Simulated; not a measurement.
# B₂H (doublet): PBE, revPBE, r2SCAN, PBE0, B3LYP, wB97X-V over vertical spin and charge gaps and displaced geometries, cc-pVTZ, part 2 of 3

Gaussian basis; cc-pVTZ, all electrons in the functionals. The steps go on from the part before.

### 15 r2SCAN, displaced geometry v2

The input, in.yaml:

```yaml
crystal:
  periodic: [false, false, false]
  atoms:
    - {symbol: B, position_ang: [0.084376, 0.005225, 0.110087]}
    - {symbol: B, position_ang: [-0.080498, 0.013599, -1.401031]}
    - {symbol: H, position_ang: [-0.003878, -0.018825, 1.290944]}
basis:
  gaussian: {orbitals: cc-pVTZ}
magnetization: {spin_polarized: true, initial_magnetization: 1}
hamiltonian: {xc: {name: r2SCAN}}
output: {forces: true}
```

Launch:

```sh
dft run in.yaml --threads 1 --pin off --events-out ev --progress --plain --max-ram 2393MiB
```

The log of the run:

```text
Functional definition: r2SCAN
  name "r2SCAN"
  cite "Furness, Kaplan, Ning, Perdew & Sun, J. Phys. Chem. Lett. 11, 8208 (2020) doi:10.1021/acs.jpclett.0c02405"
  cite "Furness, Kaplan, Ning, Perdew & Sun, J. Phys. Chem. Lett. 11, 9248 (2020) doi:10.1021/acs.jpclett.0c03077"
  parent r2scan
  parameter k0 = 0.174
  parameter k1 = 0.065
  parameter a1 = 4.9479
  exchange = r2scan_x(k0 = k0, k1 = k1, a1 = a1)
  correlation = r2scan_c
484 factors; their error is unknown
mean field evaluation 1: about -1355.1623 eV, gradient 2.5e1 eV
mean field evaluation 2: about -1345.8484 eV, gradient 4.1e1 eV
mean field evaluation 4: about -1362.1062 eV, gradient 3.2e0 eV
mean field evaluation 8: about -1362.2153 eV, gradient 1.3e-1 eV
mean field evaluation 16: about -1362.2068 eV, gradient 3.9e-3 eV
mean field evaluation 32: about -1355.1576 eV, gradient 2.5e1 eV
mean field evaluation 64: about -1361.9391 eV, gradient 4.2e-1 eV
mean field evaluation 96: about -1362.1919 eV, gradient 1.4e-6 eV
mean field evaluation 128: about -1362.2068 eV, gradient 4.3e-2 eV
mean field -1362.20677942 eV, -50.0601758067 hartree, gradient 8.4e-6 eV, S^2 1.755515; 10 other end points of the search recorded, 0 dependent functions left out
the calculation of the forces begins
reference -1362.20679108 eV, -50.0601762354 hartree; 6, 5 occupied and 68, 69 virtual orbitals, 484 factors
Total energy: -1362.20679108 eV, -50.0601762354 hartree
Atom 0 at     0.084376     0.005225     0.110087 Å, force    -0.165407    -0.021020     0.535662 eV/Å
Atom 1 at    -0.080498     0.013599    -1.401031 Å, force     0.045575     0.008422    -0.331033 eV/Å
Atom 2 at    -0.003878    -0.018825     1.290944 Å, force     0.119832     0.012597    -0.204629 eV/Å
Dipole moment:     0.020486     0.000565     0.075835 e Å
```

Wall time 25 s (1 thread of Intel Xeon at 2.50GHz, shared host).

From the report: ⟨S²⟩ of the determinant 1.756 (pure doublet: 0.75). The determinant is far from a pure spin state, so its energy mixes those of several spin states (harmless only where they are near-degenerate, as at dissociation).

From charge 0, doublet: +0.3 kcal/mol.

### 16 PBE0, charge 0, doublet

The input, in.yaml:

```yaml
crystal:
  periodic: [false, false, false]
  atoms:
    - {symbol: B, position_ang: [0.000000, 0.000000, 0.115089]}
    - {symbol: B, position_ang: [0.000000, 0.000000, -1.407623]}
    - {symbol: H, position_ang: [0.000000, 0.000000, 1.292533]}
basis:
  gaussian: {orbitals: cc-pVTZ}
magnetization: {spin_polarized: true, initial_magnetization: 1}
hamiltonian: {xc: {name: PBE0}}
output: {orbitals: {seedname: orbitals}}
```

The command is unchanged.

The log of the run (excerpt; [...] marks lines left out):

```text
Functional definition: PBE0
  name "PBE0"
  cite "Adamo & Barone, J. Chem. Phys. 110, 6158 (1999) doi:10.1063/1.478522"
  cite "Perdew, Burke & Ernzerhof, Phys. Rev. Lett. 77, 3865 (1996) doi:10.1103/PhysRevLett.77.3865"
  parent pbe
[...]
484 factors; their error is unknown
[...]
mean field -1360.89853493 eV, -50.0120987085 hartree, gradient 5.0e-6 eV, S^2 1.756963; 9 other end points of the search recorded, 0 dependent functions left out
reference -1360.89855945 eV, -50.0120996097 hartree; 6, 5 occupied and 68, 69 virtual orbitals, 484 factors
Total energy: -1360.89855945 eV, -50.0120996097 hartree
```

Run time: 14 s. Hardware: 1 thread of Intel Xeon at 2.50GHz, shared host.

From the report: ⟨S²⟩ of the determinant 1.757 (pure doublet: 0.75). The determinant is far from a pure spin state, so its energy mixes those of several spin states (harmless only where they are near-degenerate, as at dissociation).

### 17 PBE0, charge 0, quartet

Edit in.yaml of step 16 so:

```diff
@@ -8,3 +8,3 @@
   gaussian: {orbitals: cc-pVTZ}
-magnetization: {spin_polarized: true, initial_magnetization: 1}
+magnetization: {spin_polarized: true, initial_magnetization: 3}
 hamiltonian: {xc: {name: PBE0}}
```

The command is unchanged.

The log of the run (excerpt; [...] marks lines left out):

```text
Functional definition: PBE0
  name "PBE0"
  cite "Adamo & Barone, J. Chem. Phys. 110, 6158 (1999) doi:10.1063/1.478522"
  cite "Perdew, Burke & Ernzerhof, Phys. Rev. Lett. 77, 3865 (1996) doi:10.1103/PhysRevLett.77.3865"
  parent pbe
[...]
484 factors; their error is unknown
[...]
mean field -1361.46387162 eV, -50.0328744486 hartree, gradient 3.7e-5 eV, S^2 3.752770; 0 other end points of the search recorded, 0 dependent functions left out
reference -1361.46389859 eV, -50.0328754399 hartree; 7, 4 occupied and 67, 70 virtual orbitals, 484 factors
Total energy: -1361.46389859 eV, -50.0328754399 hartree
```

It took 1.9 s on 1 thread of Intel Xeon at 2.50GHz, shared host.

From the report: ⟨S²⟩ of the determinant 3.753 (pure quartet: 3.75).

From charge 0, doublet: -13.0 kcal/mol.

### 18 PBE0, charge 1, singlet

Edit in.yaml of step 17 so:

```diff
@@ -8,4 +8,5 @@
   gaussian: {orbitals: cc-pVTZ}
-magnetization: {spin_polarized: true, initial_magnetization: 3}
+total_charge: 1
+magnetization: {spin_polarized: true, initial_magnetization: 0}
 hamiltonian: {xc: {name: PBE0}}
-output: {orbitals: {seedname: orbitals}}
+output: {forces: true, orbitals: {seedname: orbitals}}
```

Launched as before.

The log of the run (excerpt; [...] marks lines left out):

```text
Functional definition: PBE0
  name "PBE0"
  cite "Adamo & Barone, J. Chem. Phys. 110, 6158 (1999) doi:10.1063/1.478522"
  cite "Perdew, Burke & Ernzerhof, Phys. Rev. Lett. 77, 3865 (1996) doi:10.1103/PhysRevLett.77.3865"
  parent pbe
[...]
484 factors; their error is unknown
[...]
mean field -1351.40266092 eV, -49.6631317752 hartree, gradient 6.2e-6 eV, S^2 1.004241; 7 other end points of the search recorded, 0 dependent functions left out
[...]
reference -1351.40268647 eV, -49.6631327141 hartree; 5, 5 occupied and 69, 69 virtual orbitals, 484 factors
Total energy: -1351.40268647 eV, -49.6631327141 hartree
Atom 0 at     0.000000     0.000000     0.115089 Å, force     0.000000    -0.000000     3.296046 eV/Å
Atom 1 at     0.000000     0.000000    -1.407623 Å, force    -0.000000     0.000000    -3.195854 eV/Å
Atom 2 at     0.000000     0.000000     1.292533 Å, force    -0.000000     0.000000    -0.100192 eV/Å
Dipole moment:     0.000000    -0.000000    -0.050801 e Å
```

It took 9.5 s on 1 thread of Intel Xeon at 2.50GHz, shared host.

From the report: ⟨S²⟩ of the determinant 1.004 (pure singlet: 0.00). The determinant is far from a pure spin state, so its energy mixes those of several spin states (harmless only where they are near-degenerate, as at dissociation).

From charge 0, doublet: +219.0 kcal/mol.

### 19 PBE0, charge 1, triplet

Edit in.yaml of step 18 so:

```diff
@@ -9,3 +9,3 @@
 total_charge: 1
-magnetization: {spin_polarized: true, initial_magnetization: 0}
+magnetization: {spin_polarized: true, initial_magnetization: 2}
 hamiltonian: {xc: {name: PBE0}}
```

The command is unchanged.

The log of the run (excerpt; [...] marks lines left out):

```text
Functional definition: PBE0
  name "PBE0"
  cite "Adamo & Barone, J. Chem. Phys. 110, 6158 (1999) doi:10.1063/1.478522"
  cite "Perdew, Burke & Ernzerhof, Phys. Rev. Lett. 77, 3865 (1996) doi:10.1103/PhysRevLett.77.3865"
  parent pbe
[...]
484 factors; their error is unknown
[...]
mean field -1351.78553566 eV, -49.6772021624 hartree, gradient 7.0e-6 eV, S^2 2.002176; 4 other end points of the search recorded, 0 dependent functions left out
[...]
reference -1351.78556281 eV, -49.6772031603 hartree; 6, 4 occupied and 68, 70 virtual orbitals, 484 factors
Total energy: -1351.78556281 eV, -49.6772031603 hartree
Atom 0 at     0.000000     0.000000     0.115089 Å, force     0.000000    -0.000000     3.359052 eV/Å
Atom 1 at     0.000000     0.000000    -1.407623 Å, force    -0.000000     0.000000    -3.251295 eV/Å
Atom 2 at     0.000000     0.000000     1.292533 Å, force    -0.000000     0.000000    -0.107757 eV/Å
Dipole moment:     0.000000    -0.000000    -0.010208 e Å
```

Wall time 6.5 s (1 thread of Intel Xeon at 2.50GHz, shared host).

From the report: ⟨S²⟩ of the determinant 2.002 (pure triplet: 2.00).

From charge 0, doublet: +210.2 kcal/mol.

### 20 PBE0, displaced geometry v1

The input, in.yaml:

```yaml
crystal:
  periodic: [false, false, false]
  atoms:
    - {symbol: B, position_ang: [-0.015433, -0.009008, 0.136729]}
    - {symbol: B, position_ang: [-0.016266, -0.025151, -1.397136]}
    - {symbol: H, position_ang: [0.031698, 0.034159, 1.260407]}
basis:
  gaussian: {orbitals: cc-pVTZ}
magnetization: {spin_polarized: true, initial_magnetization: 1}
hamiltonian: {xc: {name: PBE0}}
output: {orbitals: {seedname: orbitals}}
```

Same command.

The log of the run (excerpt; [...] marks lines left out):

```text
Functional definition: PBE0
  name "PBE0"
  cite "Adamo & Barone, J. Chem. Phys. 110, 6158 (1999) doi:10.1063/1.478522"
  cite "Perdew, Burke & Ernzerhof, Phys. Rev. Lett. 77, 3865 (1996) doi:10.1103/PhysRevLett.77.3865"
  parent pbe
[...]
484 factors; their error is unknown
[...]
mean field -1360.85802003 eV, -50.0106098135 hartree, gradient 3.0e-6 eV, S^2 1.756259; 10 other end points of the search recorded, 0 dependent functions left out
reference -1360.85804454 eV, -50.0106107141 hartree; 6, 5 occupied and 68, 69 virtual orbitals, 484 factors
Total energy: -1360.85804454 eV, -50.0106107141 hartree
```

It took 22 s on 1 thread of Intel Xeon at 2.50GHz, shared host.

From the report: ⟨S²⟩ of the determinant 1.756 (pure doublet: 0.75). The determinant is far from a pure spin state, so its energy mixes those of several spin states (harmless only where they are near-degenerate, as at dissociation).

From charge 0, doublet: +0.9 kcal/mol.

### 21 PBE0, displaced geometry v2

The input, in.yaml:

```yaml
crystal:
  periodic: [false, false, false]
  atoms:
    - {symbol: B, position_ang: [0.084376, 0.005225, 0.110087]}
    - {symbol: B, position_ang: [-0.080498, 0.013599, -1.401031]}
    - {symbol: H, position_ang: [-0.003878, -0.018825, 1.290944]}
basis:
  gaussian: {orbitals: cc-pVTZ}
magnetization: {spin_polarized: true, initial_magnetization: 1}
hamiltonian: {xc: {name: PBE0}}
output: {forces: true, orbitals: {seedname: orbitals}}
```

The command is unchanged.

The log of the run (excerpt; [...] marks lines left out):

```text
Functional definition: PBE0
  name "PBE0"
  cite "Adamo & Barone, J. Chem. Phys. 110, 6158 (1999) doi:10.1063/1.478522"
  cite "Perdew, Burke & Ernzerhof, Phys. Rev. Lett. 77, 3865 (1996) doi:10.1103/PhysRevLett.77.3865"
  parent pbe
[...]
484 factors; their error is unknown
[...]
mean field -1360.88711929 eV, -50.0116791914 hartree, gradient 1.0e-9 eV, S^2 1.749149; 10 other end points of the search recorded, 0 dependent functions left out
[...]
reference -1360.88714369 eV, -50.0116800882 hartree; 6, 5 occupied and 68, 69 virtual orbitals, 484 factors
Total energy: -1360.88714369 eV, -50.0116800882 hartree
Atom 0 at     0.084376     0.005225     0.110087 Å, force    -0.172100    -0.019225     0.372861 eV/Å
Atom 1 at    -0.080498     0.013599    -1.401031 Å, force     0.057760     0.007433    -0.193557 eV/Å
Atom 2 at    -0.003878    -0.018825     1.290944 Å, force     0.114340     0.011791    -0.179303 eV/Å
Dipole moment:     0.023725     0.000648     0.088260 e Å
```

Wall time 19 s (1 thread of Intel Xeon at 2.50GHz, shared host).

From the report: ⟨S²⟩ of the determinant 1.749 (pure doublet: 0.75). The determinant is far from a pure spin state, so its energy mixes those of several spin states (harmless only where they are near-degenerate, as at dissociation).

From charge 0, doublet: +0.3 kcal/mol.

The fields below are evaluated on a grid from the run's orbitals.

Frontier orbitals at PBE0/cc-pVTZ (alpha spin), with the share of their density that lies nearest to each atom:

```csv
orbital,energy (eV),lies on
HOMO-1,-7.95,B2 84 %; B1 13 %
HOMO,-6.89,B2 54 %; B1 41 %
LUMO,-3.48,B2 54 %; B1 41 %
```

ELF in a plane through or near 3 of the atoms.

Ten even steps from '0' (0.00) to '9' (1.00):
```
0000000000000000000000000000
0000000000000011000000000000
0000000000001222210000000000
0000000000112344421110000000
0000000122234566643222210000
0000001244444577654333321000
0000014788765678875455653100
0000048999986378874467876300
0000179999994138851278987510
0000389999991718737269998620
0000389999992218748369998620
0000279999996159831279998510
0000159999986478864578887410
0000026898865467776677765200
0000002455433356665555542000
0000000133222245554444431000
0000000000001123333222110000
0000000000000011111110000000
0000000000000000000000000000
0000000000000000000000000000
```
The map spans 8.0 Å across and 5.4 Å up, centred on the molecule. Atoms in the plane (x, y in Å): B1 (-0.1, 0.1), B2 (1.4, 0.0), H3 (-1.3, 0.0).

On the surface of density 0.002 e/bohr³ the electrostatic potential runs from -0.01 V near B2 to 0.65 V near H3.

The spin density lies nearest to B2 64 %; B1 32 % (both signs).

### 22 B3LYP, charge 0, doublet

The input, in.yaml:

```yaml
crystal:
  periodic: [false, false, false]
  atoms:
    - {symbol: B, position_ang: [0.000000, 0.000000, 0.115089]}
    - {symbol: B, position_ang: [0.000000, 0.000000, -1.407623]}
    - {symbol: H, position_ang: [0.000000, 0.000000, 1.292533]}
basis:
  gaussian: {orbitals: cc-pVTZ}
magnetization: {spin_polarized: true, initial_magnetization: 1}
hamiltonian: {xc: {name: B3LYP}}
```

Launched as before.

The log of the run (excerpt; [...] marks lines left out):

```text
Functional definition: B3LYP
  name "B3LYP"
  cite "Stephens, Devlin, Chabalowski & Frisch, J. Phys. Chem. 98, 11623 (1994) doi:10.1021/j100096a001"
  cite "Becke, Phys. Rev. A 38, 3098 (1988) doi:10.1103/PhysRevA.38.3098"
  cite "Lee, Yang & Parr, Phys. Rev. B 37, 785 (1988) doi:10.1103/PhysRevB.37.785"
  cite "Vosko, Wilk & Nusair, Can. J. Phys. 58, 1200 (1980) doi:10.1139/p80-159"
[...]
484 factors; their error is unknown
[...]
mean field -1363.18733003 eV, -50.0962103770 hartree, gradient 5.5e-6 eV, S^2 1.755031; 11 other end points of the search recorded, 0 dependent functions left out
reference -1363.18752240 eV, -50.0962174466 hartree; 6, 5 occupied and 68, 69 virtual orbitals, 484 factors
Total energy: -1363.18752240 eV, -50.0962174466 hartree
```

It took 16 s on 1 thread of Intel Xeon at 2.50GHz, shared host.

From the report: ⟨S²⟩ of the determinant 1.755 (pure doublet: 0.75). The determinant is far from a pure spin state, so its energy mixes those of several spin states (harmless only where they are near-degenerate, as at dissociation).

### 23 B3LYP, charge 0, quartet

Edit in.yaml of step 22 so:

```diff
@@ -8,3 +8,3 @@
   gaussian: {orbitals: cc-pVTZ}
-magnetization: {spin_polarized: true, initial_magnetization: 1}
+magnetization: {spin_polarized: true, initial_magnetization: 3}
 hamiltonian: {xc: {name: B3LYP}}
```

Launched as before.

The log of the run (excerpt; [...] marks lines left out):

```text
Functional definition: B3LYP
  name "B3LYP"
  cite "Stephens, Devlin, Chabalowski & Frisch, J. Phys. Chem. 98, 11623 (1994) doi:10.1021/j100096a001"
  cite "Becke, Phys. Rev. A 38, 3098 (1988) doi:10.1103/PhysRevA.38.3098"
  cite "Lee, Yang & Parr, Phys. Rev. B 37, 785 (1988) doi:10.1103/PhysRevB.37.785"
  cite "Vosko, Wilk & Nusair, Can. J. Phys. 58, 1200 (1980) doi:10.1139/p80-159"
[...]
484 factors; their error is unknown
[...]
mean field -1363.62907948 eV, -50.1124443699 hartree, gradient 2.5e-5 eV, S^2 3.752059; 0 other end points of the search recorded, 0 dependent functions left out
reference -1363.62927566 eV, -50.1124515793 hartree; 7, 4 occupied and 67, 70 virtual orbitals, 484 factors
Total energy: -1363.62927566 eV, -50.1124515793 hartree
```

It took 1.5 s on 1 thread of Intel Xeon at 2.50GHz, shared host.

From the report: ⟨S²⟩ of the determinant 3.752 (pure quartet: 3.75).

From charge 0, doublet: -10.2 kcal/mol.

### 24 B3LYP, charge 1, singlet

Edit in.yaml of step 23 so:

```diff
@@ -8,3 +8,4 @@
   gaussian: {orbitals: cc-pVTZ}
-magnetization: {spin_polarized: true, initial_magnetization: 3}
+total_charge: 1
+magnetization: {spin_polarized: true, initial_magnetization: 0}
 hamiltonian: {xc: {name: B3LYP}}
```

Same command.

The log of the run (excerpt; [...] marks lines left out):

```text
Functional definition: B3LYP
  name "B3LYP"
  cite "Stephens, Devlin, Chabalowski & Frisch, J. Phys. Chem. 98, 11623 (1994) doi:10.1021/j100096a001"
  cite "Becke, Phys. Rev. A 38, 3098 (1988) doi:10.1103/PhysRevA.38.3098"
  cite "Lee, Yang & Parr, Phys. Rev. B 37, 785 (1988) doi:10.1103/PhysRevB.37.785"
  cite "Vosko, Wilk & Nusair, Can. J. Phys. 58, 1200 (1980) doi:10.1139/p80-159"
[...]
484 factors; their error is unknown
[...]
mean field -1353.76780482 eV, -49.7500492103 hartree, gradient 6.3e-6 eV, S^2 1.003079; 6 other end points of the search recorded, 0 dependent functions left out
reference -1353.76799062 eV, -49.7500560385 hartree; 5, 5 occupied and 69, 69 virtual orbitals, 484 factors
Total energy: -1353.76799062 eV, -49.7500560385 hartree
```

Wall time 9.5 s (1 thread of Intel Xeon at 2.50GHz, shared host).

From the report: ⟨S²⟩ of the determinant 1.003 (pure singlet: 0.00). The determinant is far from a pure spin state, so its energy mixes those of several spin states (harmless only where they are near-degenerate, as at dissociation).

From charge 0, doublet: +217.2 kcal/mol.

### 25 B3LYP, charge 1, triplet

Edit in.yaml of step 24 so:

```diff
@@ -9,3 +9,3 @@
 total_charge: 1
-magnetization: {spin_polarized: true, initial_magnetization: 0}
+magnetization: {spin_polarized: true, initial_magnetization: 2}
 hamiltonian: {xc: {name: B3LYP}}
```

Launched as before.

The log of the run (excerpt; [...] marks lines left out):

```text
Functional definition: B3LYP
  name "B3LYP"
  cite "Stephens, Devlin, Chabalowski & Frisch, J. Phys. Chem. 98, 11623 (1994) doi:10.1021/j100096a001"
  cite "Becke, Phys. Rev. A 38, 3098 (1988) doi:10.1103/PhysRevA.38.3098"
  cite "Lee, Yang & Parr, Phys. Rev. B 37, 785 (1988) doi:10.1103/PhysRevB.37.785"
  cite "Vosko, Wilk & Nusair, Can. J. Phys. 58, 1200 (1980) doi:10.1139/p80-159"
[...]
484 factors; their error is unknown
[...]
mean field -1354.08712306 eV, -49.7617839393 hartree, gradient 8.6e-6 eV, S^2 2.001726; 4 other end points of the search recorded, 0 dependent functions left out
reference -1354.08731080 eV, -49.7617908386 hartree; 6, 4 occupied and 68, 70 virtual orbitals, 484 factors
Total energy: -1354.08731080 eV, -49.7617908386 hartree
```

Wall time 7 s (1 thread of Intel Xeon at 2.50GHz, shared host).

From the report: ⟨S²⟩ of the determinant 2.002 (pure triplet: 2.00).

From charge 0, doublet: +209.9 kcal/mol.

### 26 B3LYP, displaced geometry v1

The input, in.yaml:

```yaml
crystal:
  periodic: [false, false, false]
  atoms:
    - {symbol: B, position_ang: [-0.015433, -0.009008, 0.136729]}
    - {symbol: B, position_ang: [-0.016266, -0.025151, -1.397136]}
    - {symbol: H, position_ang: [0.031698, 0.034159, 1.260407]}
basis:
  gaussian: {orbitals: cc-pVTZ}
magnetization: {spin_polarized: true, initial_magnetization: 1}
hamiltonian: {xc: {name: B3LYP}}
```

Same command.

The log of the run (excerpt; [...] marks lines left out):

```text
Functional definition: B3LYP
  name "B3LYP"
  cite "Stephens, Devlin, Chabalowski & Frisch, J. Phys. Chem. 98, 11623 (1994) doi:10.1021/j100096a001"
  cite "Becke, Phys. Rev. A 38, 3098 (1988) doi:10.1103/PhysRevA.38.3098"
  cite "Lee, Yang & Parr, Phys. Rev. B 37, 785 (1988) doi:10.1103/PhysRevB.37.785"
  cite "Vosko, Wilk & Nusair, Can. J. Phys. 58, 1200 (1980) doi:10.1139/p80-159"
[...]
484 factors; their error is unknown
[...]
mean field -1363.15465808 eV, -50.0950097049 hartree, gradient 7.9e-6 eV, S^2 1.753797; 11 other end points of the search recorded, 0 dependent functions left out
reference -1363.15484974 eV, -50.0950167484 hartree; 6, 5 occupied and 68, 69 virtual orbitals, 484 factors
Total energy: -1363.15484974 eV, -50.0950167484 hartree
```

Run time: 22 s. Hardware: 1 thread of Intel Xeon at 2.50GHz, shared host.

From the report: ⟨S²⟩ of the determinant 1.754 (pure doublet: 0.75). The determinant is far from a pure spin state, so its energy mixes those of several spin states (harmless only where they are near-degenerate, as at dissociation).

From charge 0, doublet: +0.8 kcal/mol.

### 27 B3LYP, displaced geometry v2

The input, in.yaml:

```yaml
crystal:
  periodic: [false, false, false]
  atoms:
    - {symbol: B, position_ang: [0.084376, 0.005225, 0.110087]}
    - {symbol: B, position_ang: [-0.080498, 0.013599, -1.401031]}
    - {symbol: H, position_ang: [-0.003878, -0.018825, 1.290944]}
basis:
  gaussian: {orbitals: cc-pVTZ}
magnetization: {spin_polarized: true, initial_magnetization: 1}
hamiltonian: {xc: {name: B3LYP}}
```

Launched as before.

The log of the run (excerpt; [...] marks lines left out):

```text
Functional definition: B3LYP
  name "B3LYP"
  cite "Stephens, Devlin, Chabalowski & Frisch, J. Phys. Chem. 98, 11623 (1994) doi:10.1021/j100096a001"
  cite "Becke, Phys. Rev. A 38, 3098 (1988) doi:10.1103/PhysRevA.38.3098"
  cite "Lee, Yang & Parr, Phys. Rev. B 37, 785 (1988) doi:10.1103/PhysRevB.37.785"
  cite "Vosko, Wilk & Nusair, Can. J. Phys. 58, 1200 (1980) doi:10.1139/p80-159"
[...]
484 factors; their error is unknown
[...]
mean field -1363.17734688 eV, -50.0958435032 hartree, gradient 5.8e-6 eV, S^2 1.742626; 11 other end points of the search recorded, 0 dependent functions left out
reference -1363.17753840 eV, -50.0958505411 hartree; 6, 5 occupied and 68, 69 virtual orbitals, 484 factors
Total energy: -1363.17753840 eV, -50.0958505411 hartree
```

Wall time 17 s (1 thread of Intel Xeon at 2.50GHz, shared host).

From the report: ⟨S²⟩ of the determinant 1.743 (pure doublet: 0.75). The determinant is far from a pure spin state, so its energy mixes those of several spin states (harmless only where they are near-degenerate, as at dissociation).

From charge 0, doublet: +0.2 kcal/mol.

(Continued in part 3 of 3.)
